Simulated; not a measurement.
**CH3O radical: a ladder of functionals and wavefunction methods**

How much do the methods differ for CH3O radical? The plan is to run it at one geometry with functionals of several rungs and with coupled cluster, and see how far each lands from CCSD(T) at the basis-set limit for the atomisation energy.

Method: functionals in def2-TZVPP, the program's frozen cores in correlated methods; program: unnamed code, Gaussian basis.

The runs, in order: LDA (SPW92), PBE-D4, revPBE-D4, BLYP-D4, r2SCAN-D4, B97M-V, PBE0-D4, B3LYP-D4, r2SCANh-D4, r2SCAN0-D4, HSE06-D4, BHLYP-D4, CAM-B3LYP-D4, LC-ωPBE, ωB97X-V, ωB97M-V, B2PLYP, PBE-QIDH; CCSD(T)/def2-SVP; CCSD(T)/def2-TZVPP; MP2/def2-QZVPP; extrapolation to the limit; RPA on PBE.

2 further runs of the same task are left out: 2 that didn't finish.

### Step 1. The relaxed structure

All runs share one geometry, relaxed beforehand with PBE0-D4 in a triple-zeta def2 set.

SMILES `[CH2]O`, 5 atoms, charge 0, spin multiplicity 2.

Atoms are counted from 1 here; the program's logs count them from 0.

Bond lengths: C1–O2 1.357 Å, C1–H3 1.080 Å, C1–H4 1.084 Å, O2–H5 0.960 Å. Angles: O2–C1–H3 113.9°, O2–C1–H4 119.2°, H3–C1–H4 121.2°, C1–O2–H5 109.6°.

### Step 2. LDA

This LDA is Slater exchange with PW92 correlation.

in.yaml

```yaml
crystal:
  periodic: [false, false, false]
  atoms:
    - {symbol: C, position_ang: [-0.327167, -0.313571, 0.020219]}
    - {symbol: O, position_ang: [0.269399, 0.900722, 0.120187]}
    - {symbol: H, position_ang: [-1.375226, -0.266482, -0.236206]}
    - {symbol: H, position_ang: [0.274325, -1.179621, -0.229957]}
    - {symbol: H, position_ang: [1.208470, 0.785253, 0.284355]}
basis:
  gaussian: {orbitals: def2-TZVPP}
magnetization: {spin_polarized: true, initial_magnetization: 1}
hamiltonian: {xc: lda}
output: {orbitals: {seedname: orbitals}}
```

After this run come: PBE-D4 (GGA); revPBE-D4 (GGA); BLYP-D4 (GGA); r2SCAN-D4 (meta-GGA); B97M-V (meta-GGA); PBE0-D4 (hybrid); B3LYP-D4 (hybrid); r2SCANh-D4 (hybrid); r2SCAN0-D4 (hybrid); HSE06-D4 (hybrid); BHLYP-D4 (hybrid); CAM-B3LYP-D4 (range-separated); LC-ωPBE-D4 (range-separated); ωB97X-V (range-separated); ωB97M-V (range-separated); B2PLYP (double hybrid); PBE-QIDH (double hybrid); CCSD(T) in def2-SVP; CCSD(T) in def2-TZVPP; MP2 in def2-QZVPP; RPA on PBE orbitals.

**Question.** What will the summary of the whole plan be? Wanted: atomisation energy, CCSD(T)/CBS; farthest beyond LDA; mean size of error, GGA; mean size of error, meta-GGA; mean size of error, hybrid; mean size of error, range-separated; mean size of error, double hybrid; gap, smallest and largest; T1 diagnostic.

As calculated:

| quantity | value |
| --- | --- |
| atomisation energy, CCSD(T)/CBS | 409.8 kcal/mol |
| functionals within 2.0 kcal/mol (0.5 %) | revPBE-D4, B97M-V, PBE0-D4, B3LYP-D4, r2SCANh-D4, HSE06-D4, LC-ωPBE, ωB97X-V, ωB97M-V |
| farthest beyond LDA | BHLYP-D4 (-14.6 kcal/mol) |
| mean size of error, GGA | 5.4 kcal/mol |
| mean size of error, meta-GGA | 2.4 kcal/mol |
| mean size of error, hybrid | 4.1 kcal/mol |
| mean size of error, range-separated | 1.6 kcal/mol |
| mean size of error, double hybrid | 3.6 kcal/mol |
| gap, smallest and largest | 1.40 eV (LDA (SPW92)), 10.19 eV (LC-ωPBE) |
| T1 diagnostic | 0.0162 |
| triples share of the correlation energy | 3.3 % |

**Reading.** The LDA atomisation energy is off by 67.0 kcal/mol (16 %): it overbinds. PBE-D4 is off by +12.2 kcal/mol. Double hybrids carry the basis error of their MP2 part in triple zeta, and no dispersion term here, so their miss is partly the set-up's. Taken by rung, range-separated functionals do best (1.6 kcal/mol on average) and GGA ones worst beyond LDA (5.4 kcal/mol). The gap between the best rungs is small, so their order is not settled. The reference freezes the cores and leaves out relativity and excitations past (T), so misses under about 2.0 kcal/mol can't be ranked. Hartree-Fock recovers 71 % of the binding; the rest is correlation. CCSD(T) in def2-SVP is off by -23.8 kcal/mol, so the small basis spoils what the method gains. Orbital gaps span 1.4 to 10.2 eV; exact exchange widens them. Against the measured enthalpy of formation, CCSD(T)/CBS is off by 0.0 kcal/mol and PBE-D4 by -12.2 kcal/mol. Left out at every level are anharmonicity, which would lower the calculated values a little, and the spin-orbit lowering of the C, O atoms, which would raise them a little; core-valence correlation, missing in the reference, would lower it.

**Sources of the measured values.**

From Active Thermochemical Tables 1.112, for the gas of CH3O at 298.15 K: enthalpy of formation -16.1 ± 0.44 kJ/mol.

Time and hardware: 22 of the runs behind this (inputs of 5 atoms) needed 0.55 to 20 s of wall time each (median 1.5 s), on 2 threads (processor not recorded). Of these: CCSD(T)/def2-SVP single point, 0.7 s; PBE0-D4/def2-TZVPP single point, 1.1 s; CAM-B3LYP-D4/def2-TZVPP single point, 1.2 s; r2SCANh-D4/def2-TZVPP single point, 2.2 s; B97M-V/def2-TZVPP single point, 4.2 s; PBE0-D4/def2-TZVP vibrational analysis, 20 s. Each time covers all that its run computed. The program was a development build.
